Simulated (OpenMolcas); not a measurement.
# HBS (hydrogen boron sulfide): PBE/def2-TZVP

Wanted: the energy of HBS (hydrogen boron sulfide). 

The results are computed with OpenMolcas 26.06.

1 further run of the same task is left out (set aside as unsound or not needed).

**Experimental background.**

NIST CCCBDB quotes, for the gas: dipole moment 1.3 D.

The runs below are set against these values where they give the same quantity.

### Step 1. The molecule

HBS: 3 atoms, total charge 0, spin state singlet. SMILES: `B=S`. Geometry: relaxed at PBE0-D4/def2-TZVP.

Bond lengths: B1–S2 1.598 Å, B1–H3 1.175 Å. Angles: S2–B1–H3 180.0°.

### Step 2. A single-point energy at PBE/def2-TZVP

Contents of job.inp:

```
&GATEWAY
  BasLib=$CurrDir
  Coord
  3
  angstrom
  B       -0.038660      -0.014560       0.134750
  S        0.399170       0.147640      -1.393290
  H       -0.360510      -0.133080       1.258530
  Basis=def2-TZVP
  Group=NoSym

&SEWARD
  GridInput
  Grid=SG1Grid
  End of Grid

&SCF
  KSDFT=PBE
  PrOrbitals=0
```

The basis set def2-TZVP is read from a file made from the Basis Set Exchange's data (not shown).

The run is started by

```
export MOLCAS_MEM=1860
pymolcas job.inp > job.log
```

Standard output:

```text
--- Start Module: gateway ---
[...]
--- Stop Module: gateway /rc=_RC_ALL_IS_WELL_ ---
--- Start Module: seward ---
[...]
      Basis functions           74
--- Stop Module: seward /rc=_RC_ALL_IS_WELL_ ---
[...]
--- Start Module: scf ---
[...]
       Convergence after  13 Iterations
[...]
::    Total KS-DFT energy                            -423.4550496603
[...]
      Total spin, S                                     0.0000000000
[...]
      Total electronic charge=   22.000000
      Total            charge=   -0.000000
[...]
      Dipole Moment (debye):
      Origin of the operator (angstrom)=    0.2722    0.1006   -0.9501
                   X= -3.3035E-01               Y= -1.2230E-01               Z=  1.1530E+00           Total=  1.2056E+00
      Quadrupole Moment (debye*angstrom):
[...]
--- Stop Module: scf /rc=_RC_ALL_IS_WELL_ ---
[...]
```

It took 4.8 s on 1 thread of Arm Neoverse V1, shared host; peak memory 0.42 GiB.

### Step 3. What came out

At PBE/def2-TZVP:

| quantity | value |
| --- | --- |
| total energy | -423.45505 Eh |
| dipole moment | 1.21 D |
| HOMO energy | -7.41 eV |
| LUMO energy | -2.11 eV |
| HOMO–LUMO gap | 5.30 eV |

What this shows: Experiment gives 1.30 D for the dipole moment (NIST CCCBDB), so the computed value is 0.09 D (7 %) too low.
